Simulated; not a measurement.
## Ga₂O₃, first-principles data

Ga₂O₃:
```
Ga2O3
1.0
    6.22769     1.54164     0.00000
   -6.22769     1.54164     0.00000
   -1.39169     0.00000     5.71013
Ga O
4 6
Direct
  0.34150   0.65850   0.68581
  0.65850   0.34150   0.31419
  0.91010   0.08990   0.20526
  0.08990   0.91010   0.79474
  0.50399   0.49601   0.74331
  0.49601   0.50399   0.25669
  0.82630   0.17370   0.43565
  0.17370   0.82630   0.56435
  0.16350   0.83650   0.10916
  0.83650   0.16350   0.89084
```

Space group C2/m (No. 12); conventional cell a = 12.455 Å, b = 3.083 Å, c = 5.877 Å, α = γ = 90.00°, β = 103.70°.

Method: plane-wave PAW PBE. Structure relaxed to zero pressure with the same functional. Other levels are named where they apply.

### Cell and energy

```json
{
  "volume_per_atom": "10.96 Å³",
  "density": "5.68 g/cm³",
  "Formation energy from the elements (no fitted shifts)": "-1.81 eV/atom"
}
```

### Electronic structure

```json
{
 "band_gap": "2.01 eV (smallest direct gap 2.04 eV)",
 "valence_band_maximum": "on the M2–D line, 19 % of the way from M2 (k = 0.448, 0.458, -0.500 in fractions of the reciprocal vectors)",
 "conduction_band_minimum": "at Γ",
 "electron_effective_mass": "0.22, 0.22, 0.23 mₑ (principal values)",
 "Electron effective mass with spin–orbit coupling": "0.22, 0.22, 0.23 mₑ (principal values)",
 "hole_effective_mass": "3.4, 4.0, 4.7 mₑ (principal values)",
 "Hole effective mass with spin–orbit coupling": "3.4, 4.0, 4.7 mₑ (principal values)",
 "Gap with spin–orbit coupling": "2.01 eV"
}
```

### Mechanics

```json
{
 "Bulk modulus (Birch–Murnaghan fit)": "153 GPa",
 "Pressure derivative B′": "3.8"
}
```

Measured values beside these (the calculation is for a static lattice, so differences also hold thermal and zero-point effects unless the basis says static lattice):

| quantity | measured | PBE | basis and source |
|---|---|---|---|
| gap (eV) | 4.85 | 2.01 (2.01 with spin–orbit coupling) | ARPES, indirect, as cited; room temperature; as given in Kelsey A. Mengle, Guangsha Shi, Dylan Bayerl et al., Applied Physics Letters (2016), arXiv:1902.02681 |

Symmetry was held in the PBE relaxation. The references are the lowest solids computed at this level, not always the standard phases (solids in place of the gases). Scalar-relativistic: spin–orbit coupling is off unless named, which matters more the heavier the elements.

Potentials: the earlier of the program's two PAW sets.
